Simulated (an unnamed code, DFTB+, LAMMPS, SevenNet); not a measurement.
## Lattice constant a of 2H MoS₂: levels of theory against measurement

Reference value: 3.16 Å (measured, 300 K, not corrected to a static lattice; as tabulated in arXiv:1605.07067).

```
level (code)               value (Å)  difference (%)
-------------------------  ---------  --------------
REBO MoS.rebomos (LAMMPS)      3.166           +0.19
DFTB cp2k-nonscc (DFTB+)       3.270           +3.48
SevenNet-l3i5                  3.189           +0.92
LDA (unnamed code)                   3.122           -1.20
PBE (unnamed code)                   3.185           +0.79
PBEsol (unnamed code)                3.141           -0.60
PBE-D3(BJ) (unnamed code)            3.149           -0.35
PBE-D4 (unnamed code)                3.154           -0.19
rVV10 (unnamed code)                 3.215           +1.74
r²SCAN (unnamed code)                3.184           +0.76
r²SCAN-D4 (unnamed code)             3.174           +0.44
HSE06 (unnamed code)                 3.150           -0.32
```

Leaving aside REBO MoS.rebomos (such potentials are often fitted to it): The reference is not for a static lattice or low temperature, so close values are not ranked against it. Off by more than 1.25 %, or 1.75 % on the side where a correction would as a rule narrow the miss (bounds picked here): DFTB cp2k-nonscc (+3.48 %), rVV10 (+1.74 %).

The reference isn't brought to a static lattice, while the calculations are for one, so the differences are not the levels' errors alone. The crystal itself was run without spin with LDA, PBE, PBEsol, PBE-D3(BJ), PBE-D4, r²SCAN, HSE06; a magnetic state was not tried in these runs. DFTB cp2k-nonscc: this tight-binding set is not self-consistent in the charges. SevenNet-l3i5: it is trained on PBE and PBE+U data without a dispersion term, and its layers lie far apart, much as under PBE (c = 14.66 Å against 14.80 Å). LDA: LDA has no dispersion term either, though it tends to give short spacings of layers, chains or molecules. PBE, r²SCAN, HSE06: for a layered or molecular solid the relaxed cell lies over 5 % above the published volume, where the minimum can be shallow. PBE, PBEsol, r²SCAN, HSE06: the cell comes from a level without a dispersion term, which matters for the spacing of layers, chains or molecules. Cutoffs and k meshes differ between the levels. The unnamed code's density-functional and Hartree–Fock values are scalar-relativistic unless marked +SOC, with PAW data made under PBE.

Empirical potentials (REBO MoS.rebomos) are fitted to chosen data: where that held the value shown, agreement is built in, and what lay outside the fit can be far off. Machine-learned potentials (SevenNet-l3i5) are trained on DFT data: a solid inside that data is no test of them.

Differences are worked out from the printed values.

The unnamed code is a quantum-chemistry and plane-wave program.
